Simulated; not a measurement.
**SiH₅ (doublet): correlated methods under varied settings at distance H1–H2 along a hydrogen transfer = 0.840 Å**

Aim: run SiH₅ (doublet) at one geometry under a spread of methods and options, and see what each costs and gives.

Method: the settings change from run to run; program: unnamed code, Gaussian basis.

9 further runs of the same task are left out: 2 for a mislabelled method, 6 that didn't finish, 1 set aside as unsound or not needed.

## 1. The geometry

The geometry derives from fragments relaxed apart (PBE0/def2-TZVP) and kept rigid, so it is no stationary point. A hydrogen atom is moved between rigid fragments.

6 atoms, charge 0, spin multiplicity 2.

Atoms are counted from 1 here; the program's logs count them from 0.

Bond lengths: H1–H2 0.840 Å, H2–Si3 1.678 Å, Si3–H4 1.486 Å, Si3–H5 1.486 Å, Si3–H6 1.486 Å. Angles: H1–H2–Si3 180.0°, H2–Si3–H4 107.6°, H2–Si3–H5 107.6°, H2–Si3–H6 107.6°, H4–Si3–H5 111.3°, H4–Si3–H6 111.3°, H5–Si3–H6 111.3°.

## 2. MP2 on ROHF/cc-pVDZ

Contents of in.yaml:

```yaml
crystal:
  periodic: [false, false, false]
  atoms:
    - {symbol: H, position_ang: [-2.431399, 0.000000, -0.000001]}
    - {symbol: H, position_ang: [-1.591399, 0.000000, -0.000001]}
    - {symbol: Si, position_ang: [0.086601, 0.000000, 0.000000]}
    - {symbol: H, position_ang: [0.536575, -1.416253, 0.000001]}
    - {symbol: H, position_ang: [0.536575, 0.708126, -1.226511]}
    - {symbol: H, position_ang: [0.536574, 0.708127, 1.226511]}
basis:
  gaussian: {orbitals: cc-pVDZ}
magnetization: {spin_polarized: false, initial_magnetization: 1}
correlation: {method: mp2, electrons: all}
```

Launch:

```
dft run in.yaml --threads 1 --pin off --events-out ev --progress --plain --max-ram 2393MiB
```

What it wrote:

```text
Functional definition: HF
  name "HF"
  cite "Fock, Z. Phys. 61, 126 (1930) doi:10.1007/BF01340294"
  parent pbe
  exchange = exact_x
  correlation = 0
397 factors; integrals over basis functions are off by at most 1.1e-3 eV
mean field evaluation 1: about -7937.1472 eV, gradient 9.6e0 eV
mean field evaluation 2: about -7937.1483 eV, gradient 9.6e0 eV
mean field evaluation 4: about -7937.7829 eV, gradient 4.6e-1 eV
mean field evaluation 8: about -7937.7848 eV, gradient 4.4e-4 eV
mean field -7937.78481981 eV, -291.7082117041 hartree, gradient 1.7e-6 eV, S^2 0.750000; 0 other end points of the search recorded, 0 dependent functions left out
mean field evaluation 16: about -7937.9536 eV, gradient 3.4e-1 eV
reference -7937.78481981 eV, -291.7082117041 hartree; 10, 9 occupied and 33, 34 virtual orbitals, 397 factors
second order -3.78553043 eV of doubles, -0.08855770 eV of singles
Total energy: -7941.65890794 eV, -291.8505818172 hartree
```

Run time: 0.24 s. Hardware: 1 thread of Intel Xeon Platinum 8488C, shared host.

## 3. HF/cc-pVDZ

Changes to in.yaml since step 2:

```diff
@@ -11,3 +11,4 @@
   gaussian: {orbitals: cc-pVDZ}
-magnetization: {spin_polarized: false, initial_magnetization: 1}
-correlation: {method: mp2, electrons: all}
+magnetization: {spin_polarized: true, initial_magnetization: 1}
+hamiltonian: {xc: hf}
+output: {forces: true, orbitals: {seedname: orbitals}}
```

Launched as before.

What it wrote, shortened:

```text
Functional definition: HF
  name "HF"
  cite "Fock, Z. Phys. 61, 126 (1930) doi:10.1007/BF01340294"
  parent pbe
[...]
397 factors; integrals over basis functions are off by at most 1.1e-3 eV
[...]
mean field -7937.95619363 eV, -291.7145095761 hartree, gradient 6.0e-5 eV, S^2 0.771254; 0 other end points of the search recorded, 0 dependent functions left out
[...]
reference -7937.95619363 eV, -291.7145095761 hartree; 10, 9 occupied and 33, 34 virtual orbitals, 397 factors
Total energy: -7937.95619363 eV, -291.7145095761 hartree
Atom 0 at    -2.431399     0.000000    -0.000001 Å, force    -1.388344     0.000000    -0.000001 eV/Å
Atom 1 at    -1.591399     0.000000    -0.000001 Å, force    -0.407338    -0.000000    -0.000000 eV/Å
Atom 2 at     0.086601     0.000000     0.000000 Å, force     1.532267    -0.000004     0.000001 eV/Å
Atom 3 at     0.536575    -1.416253     0.000001 Å, force     0.087804     0.000919     0.000000 eV/Å
Atom 4 at     0.536575     0.708126    -1.226511 Å, force     0.087805    -0.000457     0.000792 eV/Å
Atom 5 at     0.536574     0.708127     1.226511 Å, force     0.087805    -0.000457    -0.000792 eV/Å
Dipole moment:     0.034577     0.000000     0.000000 e Å
```

It took 0.27 s on 1 thread of Intel Xeon Platinum 8488C, shared host.

From the report: ⟨S²⟩ of the determinant 0.771 (pure doublet: 0.75).

## 4. CASSCF(1,10)/6-31G

Changes to in.yaml since step 3:

```diff
@@ -10,5 +10,6 @@
 basis:
-  gaussian: {orbitals: cc-pVDZ}
-magnetization: {spin_polarized: true, initial_magnetization: 1}
-hamiltonian: {xc: hf}
-output: {forces: true, orbitals: {seedname: orbitals}}
+  gaussian: {orbitals: 6-31G}
+magnetization: {spin_polarized: false, initial_magnetization: 1}
+correlation: {active_space: {window: {electrons: 1, orbitals: 10}}}
+scf: {lower_state_search: light}
+output: {forces: true}
```

Same command.

What it wrote, shortened:

```text
Functional definition: HF
  name "HF"
  cite "Fock, Z. Phys. 61, 126 (1930) doi:10.1007/BF01340294"
  parent pbe
[...]
300 factors; integrals over basis functions are off by at most 7.5e-4 eV
[...]
mean field -7936.07483406 eV, -291.6453708869 hartree, gradient 4.3e-6 eV, S^2 0.750000; 0 other end points of the search recorded, 0 dependent functions left out
reference -7936.07483406 eV, -291.6453708869 hartree; 10, 9 occupied and 13, 14 virtual orbitals, 300 factors
state -7936.07483406 eV, -291.6453708869 hartree
[...]
Total energy: -7936.07483406 eV, -291.6453708869 hartree
Atom 0 at    -2.431399     0.000000    -0.000001 Å, force    -0.396169     0.000000    -0.000000 eV/Å
Atom 1 at    -1.591399     0.000000    -0.000001 Å, force    -1.595168    -0.000000    -0.000001 eV/Å
Atom 2 at     0.086601     0.000000     0.000000 Å, force     1.652249    -0.000004     0.000001 eV/Å
Atom 3 at     0.536575    -1.416253     0.000001 Å, force     0.113028    -0.113845     0.000000 eV/Å
Atom 4 at     0.536575     0.708126    -1.226511 Å, force     0.113030     0.056924    -0.098595 eV/Å
Atom 5 at     0.536574     0.708127     1.226511 Å, force     0.113030     0.056924     0.098596 eV/Å
Dipole moment:     0.008197     0.000000     0.000000 e Å
```

Wall time 0.33 s (1 thread of Intel Xeon Platinum 8488C, shared host).

From the report: 10 determinants; active occupations 1.00, 0.00, 0.00, 0.00, 0.00, 0.00, 0.00, 0.00, 0.00, 0.00. 

## 5. MRCISD+Q(relaxed)(5,3)/6-31G*

Changes to in.yaml since step 4:

```diff
@@ -10,6 +10,6 @@
 basis:
-  gaussian: {orbitals: 6-31G}
+  gaussian: {orbitals: "6-31G*"}
 magnetization: {spin_polarized: false, initial_magnetization: 1}
-correlation: {active_space: {window: {electrons: 1, orbitals: 10}}}
-scf: {lower_state_search: light}
-output: {forces: true}
+correlation: {method: fic_mrcisd_q_relaxed, electrons: outside_noble_gas, active_space: {window: {electrons: 5, orbitals: 3}}}
+accuracy: high
+scf: {lower_state_search: off}
```

Launched as before.

What it wrote, shortened:

```text
Functional definition: HF
  name "HF"
  cite "Fock, Z. Phys. 61, 126 (1930) doi:10.1007/BF01340294"
  parent pbe
[...]
615 factors; integrals over basis functions are off by at most 3.9e-9 eV
[...]
mean field -7937.19265839 eV, -291.6864501736 hartree, gradient 1.8e-8 eV, S^2 0.750000; 0 other end points of the search recorded, 0 dependent functions left out
reference -7937.19265839 eV, -291.6864501736 hartree; 10, 9 occupied and 19, 20 virtual orbitals, 615 factors
state -7937.19265839 eV, -291.6864501736 hartree
contracted CI cycle   1: correlation 0.00000000 eV, 0.0000000000 hartree, residual 1.29e1 eV
contracted CI cycle   2: correlation -3.09484007 eV, -0.1137332747 hartree, residual 2.14e0 eV
contracted CI cycle   3: correlation -3.21226649 eV, -0.1180486161 hartree, residual 6.27e-1 eV
contracted CI cycle   4: correlation -3.22144579 eV, -0.1183859491 hartree, residual 1.65e-1 eV
[...]
contracted CI cycle   7: correlation -3.22211053 eV, -0.1184103781 hartree, residual 3.62e-3 eV
contracted CI cycle   8: correlation -3.22211084 eV, -0.1184103894 hartree, residual 1.19e-3 eV
contracted CI cycle   9: correlation -3.22211087 eV, -0.1184103906 hartree, residual 3.51e-4 eV
contracted CI cycle  10: correlation -3.22211088 eV, -0.1184103907 hartree, residual 1.07e-4 eV
contracted CI cycle  11: correlation -3.22211088 eV, -0.1184103907 hartree, residual 2.76e-5 eV
contracted CI cycle  12: correlation -3.22211088 eV, -0.1184103907 hartree, residual 7.37e-6 eV
contracted CI cycle  13: correlation -3.22211088 eV, -0.1184103907 hartree, residual 2.08e-6 eV
state -7937.19265839 eV, -291.6864501736 hartree; corrected -7940.65679057 eV, -291.8137546830 hartree
WARN: 2 active orbitals are nearly empty or full. The corrections depend on them more than the energy does, and are more stable in an active space without them
Total energy: -7940.65679057 eV, -291.8137546830 hartree
Checks for a lower state left out: stability, starts, cluster_reference, orbital_swaps, neighbouring_geometries, increment
```

It took 0.54 s on 1 thread of Intel Xeon Platinum 8488C, shared host.

From the report: 2 determinants; active occupations 2.00, 2.00, 1.00. The report marks this result as in doubt.

## 6. NEVPT4(SD)(1,2)/def2-mTZVP

Changes to in.yaml since step 5:

```diff
@@ -10,6 +10,4 @@
 basis:
-  gaussian: {orbitals: "6-31G*"}
+  gaussian: {orbitals: def2-mTZVP}
 magnetization: {spin_polarized: false, initial_magnetization: 1}
-correlation: {method: fic_mrcisd_q_relaxed, electrons: outside_noble_gas, active_space: {window: {electrons: 5, orbitals: 3}}}
-accuracy: high
-scf: {lower_state_search: off}
+correlation: {method: fic_nevpt4_sd, electrons: valence, active_space: {window: {electrons: 1, orbitals: 2}}}
```

The command is unchanged.

What it wrote:

```text
Functional definition: HF
  name "HF"
  cite "Fock, Z. Phys. 61, 126 (1930) doi:10.1007/BF01340294"
  parent pbe
  exchange = exact_x
  correlation = 0
366 factors; integrals over basis functions are off by at most 8.5e-4 eV
mean field evaluation 1: about -7937.0392 eV, gradient 9.8e0 eV
mean field evaluation 2: about -7937.0388 eV, gradient 9.8e0 eV
mean field evaluation 4: about -7937.7456 eV, gradient 4.3e-1 eV
mean field evaluation 8: about -7937.7477 eV, gradient 7.5e-4 eV
mean field -7937.74769079 eV, -291.7068472377 hartree, gradient 2.6e-6 eV, S^2 0.750000; 0 other end points of the search recorded, 0 dependent functions left out
reference -7937.74769079 eV, -291.7068472377 hartree; 10, 9 occupied and 27, 28 virtual orbitals, 366 factors
state -7937.74769079 eV, -291.7068472377 hartree
state -7937.74769079 eV, -291.7068472377 hartree; corrected -7941.14082263 eV, -291.8315425332 hartree
WARN: 1 active orbitals are nearly empty or full. The corrections depend on them more than the energy does, and are more stable in an active space without them
Total energy: -7941.14082263 eV, -291.8315425332 hartree
```

Run time: 0.42 s. Hardware: 1 thread of Intel Xeon Platinum 8488C, shared host.

From the report: 2 determinants; active occupations 1.00, 0.00. The report marks this result as in doubt.

## 7. CASSCF(3,9)/6-31G

Changes to in.yaml since step 6:

```diff
@@ -10,4 +10,4 @@
 basis:
-  gaussian: {orbitals: def2-mTZVP}
+  gaussian: {orbitals: 6-31G}
 magnetization: {spin_polarized: false, initial_magnetization: 1}
-correlation: {method: fic_nevpt4_sd, electrons: valence, active_space: {window: {electrons: 1, orbitals: 2}}}
+correlation: {active_space: {window: {electrons: 3, orbitals: 9}}}
```

The command is unchanged.

What it wrote, shortened:

```text
Functional definition: HF
  name "HF"
  cite "Fock, Z. Phys. 61, 126 (1930) doi:10.1007/BF01340294"
  parent pbe
[...]
300 factors; integrals over basis functions are off by at most 7.5e-4 eV
[...]
mean field -7936.07483406 eV, -291.6453708869 hartree, gradient 4.3e-6 eV, S^2 0.750000; 0 other end points of the search recorded, 0 dependent functions left out
reference -7936.07483406 eV, -291.6453708869 hartree; 10, 9 occupied and 13, 14 virtual orbitals, 300 factors
state -7936.90086499 eV, -291.6757269638 hartree
[...]
Total energy: -7936.90086499 eV, -291.6757269638 hartree
```

It took 2.8 s on 1 thread of Intel Xeon Platinum 8488C, shared host.

From the report: 324 determinants; active occupations 1.97, 1.00, 0.02, 0.00, 0.00, 0.00, 0.00, 0.00, 0.00.

## 8. CCSDT(Q)/B on UHF/6-31G

Changes to in.yaml since step 7:

```diff
@@ -11,3 +11,6 @@
   gaussian: {orbitals: 6-31G}
-magnetization: {spin_polarized: false, initial_magnetization: 1}
-correlation: {active_space: {window: {electrons: 3, orbitals: 9}}}
+magnetization: {spin_polarized: true, initial_magnetization: 1}
+correlation: {method: ccsdt_q_b, electrons: outside_noble_gas, diis_vectors: 12}
+accuracy: high
+scf: {lower_state_search: full}
+output: {forces: true}
```

Same command.

What it wrote, shortened:

```text
Functional definition: HF
  name "HF"
  cite "Fock, Z. Phys. 61, 126 (1930) doi:10.1007/BF01340294"
  parent pbe
[...]
538 factors; integrals over basis functions are off by at most 3.8e-9 eV
[...]
mean field -7936.24857900 eV, -291.6517558959 hartree, gradient 2.2e-8 eV, S^2 0.774159; 7 other end points of the search recorded, 0 dependent functions left out
5 core orbitals not correlated: weight in the atoms' cores, before any rotation towards them, 1.000 or more for the frozen orbitals, at most 0.000 for the correlated occupied ones
reference -7936.24857900 eV, -291.6517558959 hartree; 5, 4 occupied and 13, 14 virtual orbitals, 538 factors
second order -1.81994313 eV of doubles, -0.00000000 eV of singles
cycle   1  -2.29582702 eV  change   -4.8e-1 eV  update   5.9e-2
[...]
cycle  20  -2.59728034 eV  change  -1.6e-10 eV  update  8.6e-10
perturbative correction -0.00101258 eV, -0.0000372117 hartree
[...]
Total energy: -7938.84687193 eV, -291.7472413997 hartree
Atom 0 at    -2.431399     0.000000    -0.000001 Å, force    -0.829151     0.000000    -0.000000 eV/Å
Atom 1 at    -1.591399     0.000000    -0.000001 Å, force    -1.325882    -0.000000    -0.000001 eV/Å
Atom 2 at     0.086601     0.000000     0.000000 Å, force     1.491739    -0.000004     0.000001 eV/Å
Atom 3 at     0.536575    -1.416253     0.000001 Å, force     0.221097    -0.518012     0.000000 eV/Å
Atom 4 at     0.536575     0.708126    -1.226511 Å, force     0.221098     0.259008    -0.448614 eV/Å
Atom 5 at     0.536574     0.708127     1.226511 Å, force     0.221098     0.259008     0.448614 eV/Å
Dipole moment:    -0.022233     0.000000    -0.000000 e Å
```

Run time: 11 s. Hardware: 1 thread of Intel Xeon Platinum 8488C, shared host.

From the report: ⟨S²⟩ of the determinant 0.774 (pure doublet: 0.75); correlation -2.5983 eV; T1 0.012; largest double amplitude 0.05.

## 9. The runs in one table

Where basis and cores are those of an earlier FCI/6-31G run (-7938.8471 eV), and the state is the same kind, the miss against it is given. † marks a result that the program doubts.

```csv
level,correlated,functions,energy (eV),from FCI (meV),time
MP2 on ROHF/cc-pVDZ,all,43,-7941.6589,,0.24 s
HF/cc-pVDZ,,43,-7937.9562,,0.27 s
"CASSCF(1,10)/6-31G",,23,-7936.0748,2772.3,0.33 s
"MRCISD+Q(relaxed)(5,3)/6-31G* †",outside noble gas,29,-7940.6568,,0.54 s
"NEVPT4(SD)(1,2)/def2-mTZVP †",valence,37,-7941.1408,,0.42 s
"CASSCF(3,9)/6-31G",,23,-7936.9009,1946.3,2.8 s
CCSDT(Q)/B on UHF/6-31G,outside noble gas,23,-7938.8469,0.2,11 s
```

## 10. Outcome

```
quantity                          value
    runs                              7
quickest    MP2 on ROHF/cc-pVDZ, 0.24 s
 slowest  CCSDT(Q)/B on UHF/6-31G, 11 s
```

**Reading.** Total energies in different bases, with other cores or another treatment of relativity can't be set against each other. CCSDT(Q)/B on UHF/6-31G took 46 times as long as MP2 on ROHF/cc-pVDZ; the jobs differ in more than the method. Hartree-Fock, CASSCF and CASCI lack dynamic correlation by design.
